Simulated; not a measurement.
# BSiH₃ (triplet): correlated methods under varied settings

What do other methods and options give for BSiH₃ (triplet) at this geometry, and how long do they take?

Computed with an electronic-structure code, Gaussian basis. Level: the settings change from run to run.

29 further runs of the same task are left out: 2 for a known fault of the program, 8 that didn't finish, 19 set aside as unsound or not needed.

### Step 1. What is computed

The geometry is a PBE0/def2-TZVP stationary point (not a proven minimum).

5 atoms, charge 0, spin multiplicity 3.

Atoms are counted from 1 here; the program's logs count them from 0.

Bond lengths: Si1–B2 1.879 Å, Si1–H3 1.491 Å, Si1–H4 1.482 Å, B2–H5 1.185 Å. Angles: B2–Si1–H3 128.9°, B2–Si1–H4 121.6°, H3–Si1–H4 109.4°, Si1–B2–H5 143.8°.

Coordinates:

```xyz
5
BH3Si
Si    0.0000    0.0288    0.5110
B     0.0000   -0.1295   -1.3616
H     0.0000    1.2632    1.3466
H     0.0000   -1.1633    1.3922
H     0.0000    0.4879   -2.3735
```

### Step 2. CCSD/cc-pVDZ

in.yaml

```yaml
crystal:
  periodic: [false, false, false]
  atoms:
    - {symbol: Si, position_ang: [0.000000, 0.028764, 0.511008]}
    - {symbol: B, position_ang: [0.000000, -0.129527, -1.361590]}
    - {symbol: H, position_ang: [0.000000, 1.263163, 1.346633]}
    - {symbol: H, position_ang: [0.000000, -1.163262, 1.392206]}
    - {symbol: H, position_ang: [0.000000, 0.487893, -2.373513]}
basis:
  gaussian: {orbitals: cc-pVDZ, point_charges: [{charge: -0.50, position_ang: [3.255, -0.871, 0.667]}]}
magnetization: {spin_polarized: false, initial_magnetization: 2}
hamiltonian: {xc: {name: PBE}, pseudopotentials: {relativity: scalar}}
correlation: {method: ccsd, electrons: valence}
```

Started as:

```sh
dft run in.yaml --threads 1 --pin off --events-out ev --progress --plain --max-ram 2393MiB
```

The program printed, shortened:

```text
Functional definition: PBE
  name "PBE"
  cite "Perdew, Burke & Ernzerhof, Phys. Rev. Lett. 77, 3865 (1996) doi:10.1103/PhysRevLett.77.3865"
  parent pbe
[...]
446 factors; integrals over basis functions are off by at most 1.2e-3 eV
[...]
mean field -8608.32617907 eV, -316.3501521479 hartree, gradient 4.6e-6 eV, S^2 2.000000; 0 other end points of the search recorded, 0 dependent functions left out
[...]
6 core orbitals not correlated: weight in the atoms' cores, before any rotation towards them, 1.000 or more for the frozen orbitals, at most 0.000 for the correlated occupied ones
reference -8592.79251700 eV, -315.7793005959 hartree; 6, 4 occupied and 35, 37 virtual orbitals, 446 factors
second order -4.37515360 eV of doubles, -0.30085414 eV of singles
cycle   1  -5.29538367 eV  change   -6.2e-1 eV  update   5.6e-2
[...]
cycle  10  -5.51508590 eV  change    2.5e-8 eV  update   7.0e-6
Total energy: -8598.30760290 eV, -315.9819762644 hartree
Relativity: scalar
```

Run time: 1.8 s. Hardware: 1 thread of Arm Neoverse V1, shared host.

From the report: correlation -5.5151 eV; T1 0.024; largest double amplitude 0.03. The orbitals are Kohn-Sham ones, so correlation energy and T1 don't compare with those on Hartree-Fock orbitals.

### Step 3. CISD/6-31G

in.yaml: that of step 2 with these lines changed.

```diff
@@ -9,5 +9,6 @@
 basis:
-  gaussian: {orbitals: cc-pVDZ, point_charges: [{charge: -0.50, position_ang: [3.255, -0.871, 0.667]}]}
+  gaussian: {orbitals: 6-31G}
 magnetization: {spin_polarized: false, initial_magnetization: 2}
-hamiltonian: {xc: {name: PBE}, pseudopotentials: {relativity: scalar}}
-correlation: {method: ccsd, electrons: valence}
+correlation: {active_space: {ras: {orbitals: [4, 2, 16], electrons: 10, max_holes: 2, max_particles: 2}, fixed_orbitals: true}}
+accuracy: high
+output: {forces: true}
```

The command is unchanged.

The program printed, shortened:

```text
Functional definition: HF
  name "HF"
  cite "Fock, Z. Phys. 61, 126 (1930) doi:10.1007/BF01340294"
  parent pbe
[...]
654 factors; integrals over basis functions are off by at most 3.8e-9 eV
[...]
mean field -8576.40800804 eV, -315.1771809973 hartree, gradient 2.0e-8 eV, S^2 2.000000; 0 other end points of the search recorded, 0 dependent functions left out
reference -8576.40800804 eV, -315.1771809973 hartree; 12, 10 occupied and 16, 18 virtual orbitals, 654 factors
state -8579.32566577 eV, -315.2844029414 hartree
[...]
Total energy: -8579.32566577 eV, -315.2844029414 hartree
Atom 0 at     0.000000     0.028764     0.511008 Å, force     0.000000     0.238311     0.679302 eV/Å
Atom 1 at     0.000000    -0.129527    -1.361590 Å, force    -0.000000    -0.479914    -1.079316 eV/Å
Atom 2 at     0.000000     1.263163     1.346633 Å, force    -0.000000     0.381515     0.232207 eV/Å
Atom 3 at     0.000000    -1.163262     1.392206 Å, force     0.000000    -0.396451     0.246121 eV/Å
Atom 4 at     0.000000     0.487893    -2.373513 Å, force     0.000000     0.256539    -0.078314 eV/Å
Dipole moment:     0.000000     0.069986     0.181417 e Å
```

Run time: 1.4 s. Hardware: 1 thread of Arm Neoverse V1, shared host.

From the report: 19,992 determinants.

### Step 4. MP2 on ROHF/cc-pVDZ

in.yaml: that of step 3 with these lines changed.

```diff
@@ -9,6 +9,4 @@
 basis:
-  gaussian: {orbitals: 6-31G}
+  gaussian: {orbitals: cc-pVDZ, fitting: {mean_field: def2-universal-jkfit}, point_charges: [{charge: 1.00, position_ang: [3.533, 0.843, 0.717]}]}
 magnetization: {spin_polarized: false, initial_magnetization: 2}
-correlation: {active_space: {ras: {orbitals: [4, 2, 16], electrons: 10, max_holes: 2, max_particles: 2}, fixed_orbitals: true}}
-accuracy: high
-output: {forces: true}
+correlation: {method: mp2, electrons: outside_noble_gas}
```

Launched as before.

The program printed:

```text
Functional definition: HF
  name "HF"
  cite "Fock, Z. Phys. 61, 126 (1930) doi:10.1007/BF01340294"
  parent pbe
  exchange = exact_x
  correlation = 0
257 factors; integrals over basis functions are off by at most 3.5e-1 eV
mean field evaluation 1: about -8577.1261 eV, gradient 1.1e1 eV
mean field evaluation 2: about -8578.0827 eV, gradient 3.4e0 eV
mean field evaluation 4: about -8578.2048 eV, gradient 2.9e-1 eV
mean field -8578.20714382 eV, -315.2432980176 hartree, gradient 2.7e-6 eV, S^2 2.000000; 0 other end points of the search recorded, 0 dependent functions left out
mean field evaluation 8: about -8578.1190 eV, gradient 3.2e0 eV
6 core orbitals not correlated: weight in the atoms' cores, before any rotation towards them, 1.000 or more for the frozen orbitals, at most 0.000 for the correlated occupied ones
reference -8578.20714382 eV, -315.2432980176 hartree; 6, 4 occupied and 35, 37 virtual orbitals, 257 factors
second order -4.08467326 eV of doubles, -0.06248061 eV of singles
Total energy: -8582.35429769 eV, -315.3957031115 hartree
```

Run time: 0.24 s. Hardware: 1 thread of Arm Neoverse V1, shared host.

### Step 5. HF/STO-3G

in.yaml: that of step 4 with these lines changed.

```diff
@@ -9,4 +9,6 @@
 basis:
-  gaussian: {orbitals: cc-pVDZ, fitting: {mean_field: def2-universal-jkfit}, point_charges: [{charge: 1.00, position_ang: [3.533, 0.843, 0.717]}]}
+  gaussian: {orbitals: STO-3G, fitting: {mean_field: def2-universal-jkfit}}
 magnetization: {spin_polarized: false, initial_magnetization: 2}
-correlation: {method: mp2, electrons: outside_noble_gas}
+hamiltonian: {xc: hf}
+scf: {lower_state_search: full}
+output: {forces: true, orbitals: {seedname: orbitals}}
```

Launched as before.

The program printed, shortened:

```text
Functional definition: HF
  name "HF"
  cite "Fock, Z. Phys. 61, 126 (1930) doi:10.1007/BF01340294"
  parent pbe
[...]
257 factors; integrals over basis functions are off by at most 7.5e-3 eV
[...]
mean field -8477.77356964 eV, -311.5524322428 hartree, gradient 8.8e-6 eV, S^2 2.000000; 5 other end points of the search recorded, 0 dependent functions left out
[...]
reference -8477.77356964 eV, -311.5524322428 hartree; 12, 10 occupied and 5, 7 virtual orbitals, 257 factors
Total energy: -8477.77356964 eV, -311.5524322428 hartree
Atom 0 at     0.000000     0.028764     0.511008 Å, force    -0.000000     0.487992     1.036453 eV/Å
Atom 1 at     0.000000    -0.129527    -1.361590 Å, force     0.000000    -0.378085    -0.123276 eV/Å
Atom 2 at     0.000000     1.263163     1.346633 Å, force     0.000000    -1.396445    -1.073388 eV/Å
Atom 3 at     0.000000    -1.163262     1.392206 Å, force     0.000000     1.255149    -1.083186 eV/Å
Atom 4 at     0.000000     0.487893    -2.373513 Å, force     0.000000     0.031389     1.243398 eV/Å
Dipole moment:    -0.000000     0.009861     0.139728 e Å
```

It took 0.15 s on 1 thread of Arm Neoverse V1, shared host.

### Step 6. MP2 on UHF/cc-pVDZ

in.yaml

```yaml
crystal:
  periodic: [false, false, false]
  atoms:
    - {symbol: Si, position_ang: [0.000000, 0.028764, 0.511008]}
    - {symbol: B, position_ang: [0.000000, -0.129527, -1.361590]}
    - {symbol: H, position_ang: [0.000000, 1.263163, 1.346633]}
    - {symbol: H, position_ang: [0.000000, -1.163262, 1.392206]}
    - {symbol: H, position_ang: [0.000000, 0.487893, -2.373513]}
basis:
  gaussian: {orbitals: cc-pVDZ}
magnetization: {spin_polarized: true, initial_magnetization: 2}
correlation: {method: mp2, electrons: valence}
accuracy: high
```

Launched as before.

The program printed:

```text
Functional definition: HF
  name "HF"
  cite "Fock, Z. Phys. 61, 126 (1930) doi:10.1007/BF01340294"
  parent pbe
  exchange = exact_x
  correlation = 0
1026 factors; integrals over basis functions are off by at most 3.8e-9 eV
mean field evaluation 1: about -8577.0379 eV, gradient 9.2e0 eV
mean field evaluation 2: about -8577.0733 eV, gradient 9.3e0 eV
mean field evaluation 4: about -8578.2427 eV, gradient 9.9e-1 eV
mean field evaluation 8: about -8578.2668 eV, gradient 8.2e-2 eV
mean field evaluation 16: about -8578.2671 eV, gradient 1.8e-8 eV
mean field -8578.26710807 eV, -315.2455016632 hartree, gradient 1.8e-8 eV, S^2 2.013570; 0 other end points of the search recorded, 0 dependent functions left out
6 core orbitals not correlated: weight in the atoms' cores, before any rotation towards them, 1.000 or more for the frozen orbitals, at most 0.000 for the correlated occupied ones
reference -8578.26710807 eV, -315.2455016632 hartree; 6, 4 occupied and 35, 37 virtual orbitals, 1026 factors
second order -4.06115453 eV of doubles, -0.00000000 eV of singles
Total energy: -8582.32826259 eV, -315.3947463393 hartree
```

It took 0.69 s on 1 thread of Arm Neoverse V1, shared host.

From the report: ⟨S²⟩ of the determinant 2.014 (pure triplet: 2.00).

### Step 7. MP2 on ROHF/def2-SVP

in.yaml: that of step 6 with these lines changed.

```diff
@@ -9,5 +9,4 @@
 basis:
-  gaussian: {orbitals: cc-pVDZ}
-magnetization: {spin_polarized: true, initial_magnetization: 2}
-correlation: {method: mp2, electrons: valence}
-accuracy: high
+  gaussian: {orbitals: def2-SVP}
+magnetization: {spin_polarized: false, initial_magnetization: 2}
+correlation: {method: mp2, electrons: outside_noble_gas}
```

Same command.

The program printed:

```text
Functional definition: HF
  name "HF"
  cite "Fock, Z. Phys. 61, 126 (1930) doi:10.1007/BF01340294"
  parent pbe
  exchange = exact_x
  correlation = 0
467 factors; integrals over basis functions are off by at most 1.1e-3 eV
mean field evaluation 1: about -8574.0052 eV, gradient 1.2e1 eV
mean field evaluation 2: about -8574.0158 eV, gradient 1.2e1 eV
mean field evaluation 4: about -8575.0814 eV, gradient 1.3e0 eV
mean field evaluation 8: about -8575.0957 eV, gradient 2.9e-1 eV
mean field -8575.09798711 eV, -315.1290386163 hartree, gradient 1.7e-6 eV, S^2 2.000000; 0 other end points of the search recorded, 0 dependent functions left out
mean field evaluation 16: about -8574.0107 eV, gradient 9.3e0 eV
6 core orbitals not correlated: weight in the atoms' cores, before any rotation towards them, 1.000 or more for the frozen orbitals, at most 0.000 for the correlated occupied ones
reference -8575.09798711 eV, -315.1290386163 hartree; 6, 4 occupied and 35, 37 virtual orbitals, 467 factors
second order -4.10089735 eV of doubles, -0.05743354 eV of singles
Total energy: -8579.25631800 eV, -315.2818544578 hartree
```

Wall time 0.39 s (1 thread of Arm Neoverse V1, shared host).

### Step 8. CASSCF(8,5)/def2-SVP

in.yaml: that of step 7 with these lines changed.

```diff
@@ -11,2 +11,2 @@
 magnetization: {spin_polarized: false, initial_magnetization: 2}
-correlation: {method: mp2, electrons: outside_noble_gas}
+correlation: {active_space: {window: {electrons: 8, orbitals: 5}}}
```

Launched as before.

The program printed:

```text
Functional definition: HF
  name "HF"
  cite "Fock, Z. Phys. 61, 126 (1930) doi:10.1007/BF01340294"
  parent pbe
  exchange = exact_x
  correlation = 0
467 factors; integrals over basis functions are off by at most 1.1e-3 eV
mean field evaluation 1: about -8574.0052 eV, gradient 1.2e1 eV
mean field evaluation 2: about -8574.0158 eV, gradient 1.2e1 eV
mean field evaluation 4: about -8575.0814 eV, gradient 1.3e0 eV
mean field evaluation 8: about -8575.0957 eV, gradient 2.9e-1 eV
mean field -8575.09798711 eV, -315.1290386163 hartree, gradient 1.7e-6 eV, S^2 2.000000; 0 other end points of the search recorded, 0 dependent functions left out
reference -8575.09798711 eV, -315.1290386163 hartree; 12, 10 occupied and 35, 37 virtual orbitals, 467 factors
state -8575.09803323 eV, -315.1290403111 hartree
Total energy: -8575.09803323 eV, -315.1290403111 hartree
```

It took 2.5 s on 1 thread of Arm Neoverse V1, shared host.

From the report: 25 determinants; active occupations 2.00, 2.00, 2.00, 1.00, 1.00.

### Step 9. CISD/6-31++G**

in.yaml: that of step 8 with these lines changed.

```diff
@@ -9,4 +9,5 @@
 basis:
-  gaussian: {orbitals: def2-SVP}
+  gaussian: {orbitals: "6-31++G**", point_charges: [{charge: -0.50, position_ang: [3.450, -0.924, -0.006]}]}
 magnetization: {spin_polarized: false, initial_magnetization: 2}
-correlation: {active_space: {window: {electrons: 8, orbitals: 5}}}
+correlation: {active_space: {ras: {orbitals: [4, 2, 48], electrons: 10, max_holes: 2, max_particles: 2}, fixed_orbitals: true}}
+scf: {lower_state_search: full}
```

The command is unchanged.

The program printed:

```text
Functional definition: HF
  name "HF"
  cite "Fock, Z. Phys. 61, 126 (1930) doi:10.1007/BF01340294"
  parent pbe
  exchange = exact_x
  correlation = 0
526 factors; integrals over basis functions are off by at most 1.5e-3 eV
mean field evaluation 1: about -8576.6136 eV, gradient 1.3e1 eV
mean field evaluation 2: about -8576.6522 eV, gradient 1.3e1 eV
mean field evaluation 4: about -8577.8549 eV, gradient 1.6e0 eV
mean field evaluation 8: about -8577.8763 eV, gradient 5.9e-3 eV
mean field evaluation 16: about -8497.5880 eV, gradient 1.6e2 eV
mean field evaluation 32: about -8577.8493 eV, gradient 1.1e0 eV
mean field evaluation 64: about -8577.8733 eV, gradient 3.5e-1 eV
mean field evaluation 96: about -8577.8446 eV, gradient 1.4e0 eV
mean field -8577.87634373 eV, -315.2311413385 hartree, gradient 2.0e-6 eV, S^2 2.000000; 5 other end points of the search recorded, 0 dependent functions left out
reference -8577.87634373 eV, -315.2311413385 hartree; 12, 10 occupied and 48, 50 virtual orbitals, 526 factors
state -8582.53062248 eV, -315.4021829278 hartree
Total energy: -8582.53062248 eV, -315.4021829278 hartree
```

Run time: 4.5 s. Hardware: 1 thread of Arm Neoverse V1, shared host.

From the report: 328,932 determinants.

### Step 10. BCCD on ROHF/cc-pVDZ

in.yaml

```yaml
crystal:
  periodic: [false, false, false]
  atoms:
    - {symbol: Si, position_ang: [0.000000, 0.028764, 0.511008]}
    - {symbol: B, position_ang: [0.000000, -0.129527, -1.361590]}
    - {symbol: H, position_ang: [0.000000, 1.263163, 1.346633]}
    - {symbol: H, position_ang: [0.000000, -1.163262, 1.392206]}
    - {symbol: H, position_ang: [0.000000, 0.487893, -2.373513]}
basis:
  gaussian: {orbitals: cc-pVDZ}
magnetization: {spin_polarized: false, initial_magnetization: 2}
correlation: {method: bccd, electrons: outside_noble_gas}
accuracy: high
```

Same command.

The program printed, shortened:

```text
Functional definition: HF
  name "HF"
  cite "Fock, Z. Phys. 61, 126 (1930) doi:10.1007/BF01340294"
  parent pbe
[...]
1026 factors; integrals over basis functions are off by at most 3.8e-9 eV
[...]
mean field -8578.16430169 eV, -315.2417235986 hartree, gradient 3.3e-8 eV, S^2 2.000000; 1 other end points of the search recorded, 0 dependent functions left out
determinant -8578.16430169 eV, -315.2417235986 hartree, with singles and doubles -8583.34035006 eV, -315.4319398677 hartree
determinant -8575.91031321 eV, -315.1588910496 hartree, with singles and doubles -8581.14075879 eV, -315.3511063792 hartree
6 core orbitals not correlated: weight in the atoms' cores, before any rotation towards them, 1.000 or more for the frozen orbitals, at most 0.000 for the correlated occupied ones
reference -8578.16430169 eV, -315.2417235986 hartree; 6, 4 occupied and 35, 37 virtual orbitals, 1026 factors
second order -4.11597662 eV of doubles, -0.05844035 eV of singles
cycle   1  -5.17442066 eV  change    1.6e-3 eV  update   3.4e-3
[...]
cycle  20  -5.17263848 eV  change   8.7e-11 eV  update  7.7e-10
Total energy: -8583.33694018 eV, -315.4318145567 hartree
```

It took 3.8 s on 1 thread of Arm Neoverse V1, shared host.

From the report: correlation -5.1726 eV; largest double amplitude 0.04.

### Step 11. The runs in one table

Where basis and cores are those of an earlier UCCSDT(Q)/cc-pVDZ run (-8583.5176 eV), and the state is the same kind, the miss against it is given.

```csv
level,correlated,functions,energy (eV),from UCCSDT(Q) (meV),time
"CCSD/cc-pVDZ (beside a point charge, on PBE orbitals, relativity set)",valence,47,-8598.3076,,1.8 s
CISD/6-31G,outside noble gas,28,-8579.3257,,1.4 s
MP2 on ROHF/cc-pVDZ (beside a point charge),outside noble gas,47,-8582.3543,,0.24 s
HF/STO-3G,,17,-8477.7736,,0.15 s
MP2 on UHF/cc-pVDZ,valence,47,-8582.3283,1189.4,0.69 s
MP2 on ROHF/def2-SVP,outside noble gas,47,-8579.2563,,0.39 s
"CASSCF(8,5)/def2-SVP",,47,-8575.0980,,2.5 s
CISD/6-31++G** (beside a point charge),outside noble gas,60,-8582.5306,,4.5 s
BCCD on ROHF/cc-pVDZ,outside noble gas,47,-8583.3369,180.7,3.8 s
```

### Step 12. What came out

| quantity | value |
| --- | --- |
| runs | 9 |
| quickest | HF/STO-3G, 0.15 s |
| slowest | CISD/6-31++G** (beside a point charge), 4.5 s |

In words: Total energies in different bases, with other cores or another treatment of relativity can't be set against each other. CISD/6-31++G** (beside a point charge) took 30 times as long as HF/STO-3G; the jobs differ in more than the method. Among the correlated runs with a miss given, it spans +181 to +1189 meV.
